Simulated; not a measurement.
**CH₂B (doublet): from Hartree-Fock to the top rungs at scale of all distances = 1.277, cc-pVDZ**

Aim: climb from Hartree-Fock through coupled cluster and multireference methods for CH₂B (doublet) at one geometry and basis, and see what each rung misses.

The runs use an electronic-structure code, Gaussian basis; cc-pVDZ, core rule «outside noble gas», up to 2 orbitals frozen.

The runs, in order: UHF; CCSD(T) on ROHF; CCSD(T) on UHF; BCCD(T) on ROHF; CISD; CCSDT(Q) on ROHF; CCSDT(Q) on UHF; CASSCF and MRCISD+Q, 3 electrons in 3 orbitals; CASSCF and NEVPT2, 3 electrons in 3 orbitals; CASSCF and MRCISD+Q, 9 electrons in 10 orbitals; CASSCF and NEVPT2, 9 electrons in 10 orbitals.

18 further runs of the same task are left out: 1 for a known fault of the program, 1 for a mislabelled method, 13 that didn't finish, 3 set aside as unsound or not needed.

### 1 What is computed

The geometry derives from a PBE0/def2-TZVP stationary point (not a proven minimum). All distances are scaled together.

4 atoms, charge 0, spin multiplicity 2.

Atoms are counted from 1 here; the program's logs count them from 0.

Bond lengths: B1–C2 1.765 Å.

In the tables R marks a restricted open-shell determinant and U an unrestricted one; 'valence' is the active space of 9 electrons in 10 orbitals; 'pair' is the active space of 3 electrons in 3 orbitals; energies count from the table's Hartree-Fock row.

### 2 UHF

in.yaml reads:

```yaml
crystal:
  periodic: [false, false, false]
  atoms:
    - {symbol: B, position_ang: [0.000000, 0.000000, 1.055442]}
    - {symbol: C, position_ang: [0.000000, 0.000000, -0.709174]}
    - {symbol: H, position_ang: [0.000000, -1.181427, -1.434957]}
    - {symbol: H, position_ang: [0.000000, 1.181427, -1.434957]}
basis:
  gaussian: {orbitals: cc-pVDZ}
magnetization: {spin_polarized: true, initial_magnetization: 1}
hamiltonian: {xc: hf}
output: {orbitals: {seedname: orbitals}}
```

Run with:

```bash
$ dft run in.yaml --threads 1 --pin off --events-out ev --progress --plain --max-ram 2393MiB
```

The program printed:

```text
Functional definition: HF
  name "HF"
  cite "Fock, Z. Phys. 61, 126 (1930) doi:10.1007/BF01340294"
  parent pbe
  exchange = exact_x
  correlation = 0
354 factors; integrals over basis functions are off by at most 9.7e-4 eV
mean field evaluation 1: about -1726.4160 eV, gradient 8.7e0 eV
mean field evaluation 2: about -1726.4165 eV, gradient 8.7e0 eV
mean field evaluation 4: about -1727.3225 eV, gradient 1.9e0 eV
mean field evaluation 8: about -1727.3959 eV, gradient 2.2e-1 eV
mean field evaluation 16: about -1727.4383 eV, gradient 4.3e-1 eV
mean field evaluation 32: about -1727.3726 eV, gradient 1.5e0 eV
mean field evaluation 64: about -1724.6834 eV, gradient 8.5e0 eV
mean field evaluation 96: about -1725.7809 eV, gradient 1.1e0 eV
mean field -1727.48638106 eV, -63.4839535716 hartree, gradient 3.1e-6 eV, S^2 1.129738; 4 other end points of the search recorded, 0 dependent functions left out
reference -1727.48638106 eV, -63.4839535716 hartree; 7, 6 occupied and 31, 32 virtual orbitals, 354 factors
Total energy: -1727.48638106 eV, -63.4839535716 hartree
```

Wall time 0.95 s (1 thread of Arm Neoverse V1, shared host).

From the report: ⟨S²⟩ of the determinant 1.130 (pure doublet: 0.75).

### 3 CCSD(T) on ROHF

in.yaml: that of step 2 with these lines changed.

```diff
@@ -9,4 +9,3 @@
   gaussian: {orbitals: cc-pVDZ}
-magnetization: {spin_polarized: true, initial_magnetization: 1}
-hamiltonian: {xc: hf}
-output: {orbitals: {seedname: orbitals}}
+magnetization: {spin_polarized: false, initial_magnetization: 1}
+correlation: {method: ccsd_t, electrons: outside_noble_gas}
```

The command is unchanged.

The program printed (excerpt; [...] marks lines left out):

```text
Functional definition: HF
  name "HF"
  cite "Fock, Z. Phys. 61, 126 (1930) doi:10.1007/BF01340294"
  parent pbe
[...]
354 factors; integrals over basis functions are off by at most 9.7e-4 eV
[...]
mean field -1727.26378587 eV, -63.4757733493 hartree, gradient 2.4e-6 eV, S^2 0.750000; 7 other end points of the search recorded, 0 dependent functions left out
[...]
determinant -1727.26378587 eV, -63.4757733493 hartree, with singles and doubles -1733.44090147 eV, -63.7027781606 hartree
determinant -1725.76013341 eV, -63.4205151407 hartree, with singles and doubles -1732.54975452 eV, -63.6700291143 hartree
determinant -1721.94198908 eV, -63.2802009245 hartree, with singles and doubles -1729.24546614 eV, -63.5485987559 hartree
2 core orbitals not correlated: weight in the atoms' cores, before any rotation towards them, 1.000 or more for the frozen orbitals, at most 0.000 for the correlated occupied ones
reference -1727.26378587 eV, -63.4757733493 hartree; 5, 4 occupied and 31, 32 virtual orbitals, 354 factors
second order -4.95088326 eV of doubles, -0.06201634 eV of singles
cycle   1  -6.17713780 eV  change   -2.2e-5 eV  update   8.3e-4
[...]
cycle   8  -6.17733487 eV  change    5.3e-6 eV  update   1.4e-6
perturbative correction -0.20578258 eV, -0.0075623704 hartree
Total energy: -1733.64690332 eV, -63.7103485891 hartree
```

It took 1.7 s on 1 thread of Arm Neoverse V1, shared host.

From the report: correlation -6.3831 eV; T1 0.023; largest double amplitude 0.10.

### 4 CCSD(T) on UHF

in.yaml: that of step 3 with these lines changed.

```diff
@@ -9,3 +9,3 @@
   gaussian: {orbitals: cc-pVDZ}
-magnetization: {spin_polarized: false, initial_magnetization: 1}
+magnetization: {spin_polarized: true, initial_magnetization: 1}
 correlation: {method: ccsd_t, electrons: outside_noble_gas}
```

The command is unchanged.

The program printed (excerpt; [...] marks lines left out):

```text
Functional definition: HF
  name "HF"
  cite "Fock, Z. Phys. 61, 126 (1930) doi:10.1007/BF01340294"
  parent pbe
[...]
354 factors; integrals over basis functions are off by at most 9.7e-4 eV
[...]
mean field -1727.48638106 eV, -63.4839535716 hartree, gradient 2.9e-6 eV, S^2 1.129737; 17 other end points of the search recorded, 0 dependent functions left out
determinant -1727.48638106 eV, -63.4839535716 hartree, with singles and doubles -1733.39007128 eV, -63.7009101854 hartree
determinant -1726.78847046 eV, -63.4583058300 hartree, with singles and doubles -1732.48526172 eV, -63.6676590475 hartree
determinant -1726.45631110 eV, -63.4460991989 hartree, with singles and doubles -1731.60798087 eV, -63.6354195709 hartree
determinant -1726.15528011 eV, -63.4350365139 hartree, with singles and doubles -1732.41076433 eV, -63.6649213189 hartree
[...]
determinant -1725.55163234 eV, -63.4128528677 hartree, with singles and doubles -1731.23903519 eV, -63.6218610675 hartree
determinant -1725.19345786 eV, -63.3996901981 hartree, with singles and doubles -1731.12591440 eV, -63.6177039550 hartree
determinant -1724.49946901 eV, -63.3741865784 hartree, with singles and doubles -1730.31202551 eV, -63.5877940898 hartree
determinant -1727.39854088 eV, -63.4807255044 hartree, with singles and doubles -1733.44251237 eV, -63.7028373600 hartree
2 core orbitals not correlated: weight in the atoms' cores, before any rotation towards them, 1.000 or more for the frozen orbitals, at most 0.000 for the correlated occupied ones
reference -1727.48638106 eV, -63.4839535716 hartree; 5, 4 occupied and 31, 32 virtual orbitals, 354 factors
second order -4.59972503 eV of doubles, -0.00000000 eV of singles
cycle   1  -5.90985592 eV  change   -6.2e-3 eV  update   1.0e-2
[...]
cycle  11  -5.94944531 eV  change   -1.1e-5 eV  update   1.0e-5
perturbative correction -0.20433815 eV, -0.0075092886 hartree
Total energy: -1733.64016452 eV, -63.7101009426 hartree
```

Run time: 3.2 s. Hardware: 1 thread of Arm Neoverse V1, shared host.

From the report: ⟨S²⟩ of the determinant 1.130 (pure doublet: 0.75); correlation -6.1538 eV; T1 0.088; largest double amplitude 0.11.

### 5 BCCD(T) on ROHF

in.yaml: that of step 4 with these lines changed.

```diff
@@ -9,3 +9,3 @@
   gaussian: {orbitals: cc-pVDZ}
-magnetization: {spin_polarized: true, initial_magnetization: 1}
-correlation: {method: ccsd_t, electrons: outside_noble_gas}
+magnetization: {spin_polarized: false, initial_magnetization: 1}
+correlation: {method: bccd_t, electrons: outside_noble_gas}
```

Same command.

The program printed (excerpt; [...] marks lines left out):

```text
Functional definition: HF
  name "HF"
  cite "Fock, Z. Phys. 61, 126 (1930) doi:10.1007/BF01340294"
  parent pbe
[...]
354 factors; integrals over basis functions are off by at most 9.7e-4 eV
[...]
mean field -1727.26378587 eV, -63.4757733493 hartree, gradient 2.4e-6 eV, S^2 0.750000; 7 other end points of the search recorded, 0 dependent functions left out
[...]
determinant -1727.26378587 eV, -63.4757733493 hartree, with singles and doubles -1733.44090147 eV, -63.7027781606 hartree
determinant -1725.76013341 eV, -63.4205151407 hartree, with singles and doubles -1732.54975452 eV, -63.6700291143 hartree
determinant -1721.94198908 eV, -63.2802009245 hartree, with singles and doubles -1729.24546614 eV, -63.5485987559 hartree
2 core orbitals not correlated: weight in the atoms' cores, before any rotation towards them, 1.000 or more for the frozen orbitals, at most 0.000 for the correlated occupied ones
reference -1727.26378587 eV, -63.4757733493 hartree; 5, 4 occupied and 31, 32 virtual orbitals, 354 factors
second order -4.95088326 eV of doubles, -0.06201634 eV of singles
cycle   1  -6.17145195 eV  change    5.7e-3 eV  update   5.4e-3
[...]
cycle   9  -6.16795619 eV  change    7.4e-6 eV  update   4.0e-6
perturbative correction -0.21647588 eV, -0.0079553419 hartree
Total energy: -1733.64821794 eV, -63.7103969005 hartree
```

Run time: 1.8 s. Hardware: 1 thread of Arm Neoverse V1, shared host.

From the report: correlation -6.3844 eV; largest double amplitude 0.10.

### 6 CISD

in.yaml: that of step 5 with these lines changed.

```diff
@@ -10,2 +10,2 @@
 magnetization: {spin_polarized: false, initial_magnetization: 1}
-correlation: {method: bccd_t, electrons: outside_noble_gas}
+correlation: {active_space: {ras: {orbitals: [4, 1, 31], electrons: 9, max_holes: 2, max_particles: 2}, fixed_orbitals: true}}
```

Same command.

The program printed:

```text
Functional definition: HF
  name "HF"
  cite "Fock, Z. Phys. 61, 126 (1930) doi:10.1007/BF01340294"
  parent pbe
  exchange = exact_x
  correlation = 0
354 factors; integrals over basis functions are off by at most 9.7e-4 eV
mean field evaluation 1: about -1726.4004 eV, gradient 1.1e1 eV
mean field evaluation 2: about -1726.4009 eV, gradient 1.1e1 eV
mean field evaluation 4: about -1727.2227 eV, gradient 2.6e0 eV
mean field evaluation 8: about -1727.2638 eV, gradient 4.4e-4 eV
mean field evaluation 16: about -1725.7601 eV, gradient 1.6e-2 eV
mean field evaluation 32: about -1725.7751 eV, gradient 1.1e0 eV
mean field evaluation 64: about -1725.7607 eV, gradient 4.4e-3 eV
mean field -1727.26378587 eV, -63.4757733493 hartree, gradient 2.4e-6 eV, S^2 0.750000; 7 other end points of the search recorded, 0 dependent functions left out
reference -1727.26378587 eV, -63.4757733493 hartree; 7, 6 occupied and 31, 32 virtual orbitals, 354 factors
state -1732.90757464 eV, -63.6831787611 hartree
Total energy: -1732.90757464 eV, -63.6831787611 hartree
```

Run time: 1.4 s. Hardware: 1 thread of Arm Neoverse V1, shared host.

From the report: 11,477 determinants.

### 7 CCSDT(Q) on ROHF

in.yaml: that of step 6 with these lines changed.

```diff
@@ -10,2 +10,2 @@
 magnetization: {spin_polarized: false, initial_magnetization: 1}
-correlation: {active_space: {ras: {orbitals: [4, 1, 31], electrons: 9, max_holes: 2, max_particles: 2}, fixed_orbitals: true}}
+correlation: {method: ccsdt_q, electrons: outside_noble_gas}
```

Same command.

The program printed (excerpt; [...] marks lines left out):

```text
Functional definition: HF
  name "HF"
  cite "Fock, Z. Phys. 61, 126 (1930) doi:10.1007/BF01340294"
  parent pbe
[...]
703 factors; integrals over basis functions are off by at most 2.0e-7 eV
[...]
mean field -1727.26378909 eV, -63.4757734675 hartree, gradient 2.4e-6 eV, S^2 0.750000; 7 other end points of the search recorded, 0 dependent functions left out
[...]
determinant -1727.26378909 eV, -63.4757734675 hartree, with singles and doubles -1733.44090214 eV, -63.7027781850 hartree
determinant -1725.76014453 eV, -63.4205155494 hartree, with singles and doubles -1732.54976440 eV, -63.6700294772 hartree
determinant -1721.94200538 eV, -63.2802015234 hartree, with singles and doubles -1729.24548042 eV, -63.5485992808 hartree
2 core orbitals not correlated: weight in the atoms' cores, before any rotation towards them, 1.000 or more for the frozen orbitals, at most 0.000 for the correlated occupied ones
reference -1727.26378909 eV, -63.4757734675 hartree; 5, 4 occupied and 31, 32 virtual orbitals, 703 factors
second order -4.95090635 eV of doubles, -0.06201608 eV of singles
cycle   1  -5.72882362 eV  change   -7.1e-1 eV  update   9.2e-2
[...]
cycle  19  -6.42129056 eV  change    1.1e-7 eV  update   3.8e-7
perturbative correction -0.01334153 eV, -0.0004902922 hartree
Total energy: -1733.69842118 eV, -63.7122418352 hartree
```

Wall time 12 s (1 thread of Arm Neoverse V1, shared host).

From the report: correlation -6.4346 eV; T1 0.024; largest double amplitude 0.11.

### 8 CCSDT(Q) on UHF

in.yaml: that of step 7 with these lines changed.

```diff
@@ -9,3 +9,3 @@
   gaussian: {orbitals: cc-pVDZ}
-magnetization: {spin_polarized: false, initial_magnetization: 1}
+magnetization: {spin_polarized: true, initial_magnetization: 1}
 correlation: {method: ccsdt_q, electrons: outside_noble_gas}
```

The command is unchanged.

The program printed (excerpt; [...] marks lines left out):

```text
Functional definition: HF
  name "HF"
  cite "Fock, Z. Phys. 61, 126 (1930) doi:10.1007/BF01340294"
  parent pbe
[...]
703 factors; integrals over basis functions are off by at most 2.0e-7 eV
[...]
mean field -1727.48638585 eV, -63.4839537476 hartree, gradient 1.4e-6 eV, S^2 1.129740; 17 other end points of the search recorded, 0 dependent functions left out
determinant -1727.48638585 eV, -63.4839537476 hartree, with singles and doubles -1733.39007170 eV, -63.7009102011 hartree
determinant -1726.78848226 eV, -63.4583062636 hartree, with singles and doubles -1732.48527007 eV, -63.6676593545 hartree
determinant -1726.45632405 eV, -63.4460996748 hartree, with singles and doubles -1731.60798959 eV, -63.6354198915 hartree
determinant -1726.15529138 eV, -63.4350369281 hartree, with singles and doubles -1732.41077454 eV, -63.6649216943 hartree
[...]
determinant -1725.55164533 eV, -63.4128533448 hartree, with singles and doubles -1731.23904304 eV, -63.6218613557 hartree
determinant -1725.19347301 eV, -63.3996907551 hartree, with singles and doubles -1731.12592594 eV, -63.6177043790 hartree
determinant -1724.49948182 eV, -63.3741870493 hartree, with singles and doubles -1730.31204079 eV, -63.5877946513 hartree
determinant -1727.39854337 eV, -63.4807255961 hartree, with singles and doubles -1733.44251377 eV, -63.7028374114 hartree
2 core orbitals not correlated: weight in the atoms' cores, before any rotation towards them, 1.000 or more for the frozen orbitals, at most 0.000 for the correlated occupied ones
reference -1727.48638585 eV, -63.4839537476 hartree; 5, 4 occupied and 31, 32 virtual orbitals, 703 factors
second order -4.59974362 eV of doubles, -0.00000000 eV of singles
cycle   1  -5.26331333 eV  change   -6.6e-1 eV  update   9.1e-2
[...]
cycle  28  -6.19778866 eV  change   -4.1e-7 eV  update   3.8e-7
perturbative correction -0.01467680 eV, -0.0005393625 hartree
Total energy: -1733.69885131 eV, -63.7122576424 hartree
```

Run time: 18 s. Hardware: 1 thread of Arm Neoverse V1, shared host.

From the report: ⟨S²⟩ of the determinant 1.130 (pure doublet: 0.75); correlation -6.2125 eV; T1 0.093; largest double amplitude 0.12.

[end of part 1 of 2]
